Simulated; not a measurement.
**V, first-principles data**

V (bcc (W type), Im-3m), a = b = c = 2.9502 Å, α = β = γ = 90.00°; the cell used has 1 atom.

Space group Im-3m (No. 229), bcc (W type); conventional cell a = 2.950 Å, b = 2.950 Å, c = 2.950 Å, α = 90.00°, β = 90.00°, γ = 90.00°.

Method: PBE+D3(BJ) in a plane-wave PAW code. The cell and atoms are relaxed at this level. Other levels are named where they apply.

Cell and energy:

Volume per atom: 12.84 Å³
Density: 6.59 g/cm³

Electronic structure:

Electronic character: metallic (no gap)
Density of states at the Fermi level: 1.7 states/eV per atom (mean over ±0.08 eV)

Magnetism:

* **Magnetic order**: non-magnetic (starting moments vanished)

Mechanics:

- Bulk modulus (Birch–Murnaghan fit): 198 GPa
- Pressure derivative B′: 3.8
- Elastic constants (relaxed ions, GPa): C11 = 295, C12 = 150, C44 = 24.2
- Mechanical stability: stable (all eigenvalues of C positive)
- Hill bulk and shear moduli: 199 and 38.3 GPa
- Young's modulus: 108 GPa
- Poisson's ratio: 0.41
- Debye temperature from the elastic constants: 347 K

Measured values beside these (the calculation is for a static lattice, so differences also hold thermal and zero-point effects unless the basis says static lattice):

| quantity | measured | PBE+D3(BJ) | basis and source |
|---|---|---|---|
| a (Å) | 3.021 | 2.950 | static lattice; 0 K; static lattice: zero-point anharmonic expansion removed; as given in Daniel Mejia-Rodriguez, S. B. Trickey, Physical review. B. (2018), arXiv:1807.09216 |
| B₀ (GPa) | 161 | 198 | static lattice; 0 K; corrected for temperature and zero-point phonon effects; as given in H. Levämäki, M. P. J. Punkkinen, K. Kokko et al., Physical Review B (2014), arXiv:1402.3671 |
| C11 (GPa) | 232 | 295 | 0 K or low temperature; 0 K; extrapolated to 0 K; zero-point effects included; as given in Rui Wang, Xiaoxiao Ma, Linfeng Zhang et al., Physical Review Materials (2022), arXiv:2209.12322 |
| C12 (GPa) | 119 | 150 | 0 K or low temperature; 0 K; extrapolated to 0 K; zero-point effects included; as given in Rui Wang, Xiaoxiao Ma, Linfeng Zhang et al., Physical Review Materials (2022), arXiv:2209.12322 |
| C44 (GPa) | 46.0 | 24.2 | 0 K or low temperature; 0 K; extrapolated to 0 K; zero-point effects included; as given in Rui Wang, Xiaoxiao Ma, Linfeng Zhang et al., Physical Review Materials (2022), arXiv:2209.12322 |

Symmetry was held in the PBE+D3(BJ) relaxation. The workflow began spin-polarised and lost its moments. The pairwise dispersion correction was not fitted to metals. As this level gives no gap, shear constants depend on the k-mesh and smearing (Fermi–Dirac, 0.1 eV here). On the denser mesh and wider smearing of the elastic run this cell carries a stress of 0.4 GPa.

Potentials: the later of the program's two PAW sets.
